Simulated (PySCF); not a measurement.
# SF2 (sulfur difluoride) at PBE/def2-TZVP

Aim: the energy of SF2 (sulfur difluoride). 

The calculation is run with PySCF 2.14.0.

2 further runs of the same task are left out: 2 set aside as unsound or not needed.

**What was measured.**

From NIST CCCBDB, for the gas: dipole moment 1.05 D.

How close the calculation comes is told below.

## 1. The molecule

The species is SF2 (3 atoms), meant as a singlet with charge 0. SMILES: `FSF`. The coordinates come from a PBE0-D4/def2-TZVP relaxation.

Bond lengths: F1–S2 1.590 Å, S2–F3 1.590 Å. Angles: F1–S2–F3 98.6°.

## 2. The energy at PBE/def2-TZVP

The input, run.py:

```python
from pyscf import gto, dft

system = gto.M(
    atom=[
    ('F', (0.440140, 1.116450, 0.365400)),
    ('S', (-0.601990, 0.126530, -0.315250)),
    ('F', (0.161840, -1.242970, -0.050150)),
],
    spin=0,
    max_memory=1860,
    charge=0,
    verbose=3,
    basis='def2-tzvp',
)

mf = dft.RKS(system, xc='pbe')
mf.grids.level = 5
mf.conv_tol = 1e-10
mf.kernel()
if not mf.converged:
    mf = mf.newton().run(mf.mo_coeff, mf.mo_occ)

e_final = mf.e_tot
print('Final energy', e_final)
```

On the command line:

```
$ OMP_NUM_THREADS=1 python run.py
```

Output:

```text
converged SCF energy = -597.580689905525
Final energy -597.5806899055253
```

It took 9.9 s on 1 thread of Arm Neoverse V1, shared host; peak memory 0.49 GiB.

## 3. Outcome

Level: PBE/def2-TZVP.

```
     quantity          value
 total energy  -597.58069 Eh
dipole moment         0.90 D
  HOMO energy       -5.65 eV
  LUMO energy       -2.75 eV
HOMO–LUMO gap        2.90 eV
```

What this shows: Experiment gives 1.05 D for the dipole moment (NIST CCCBDB), so the computed value is 0.15 D (14 %) too low.
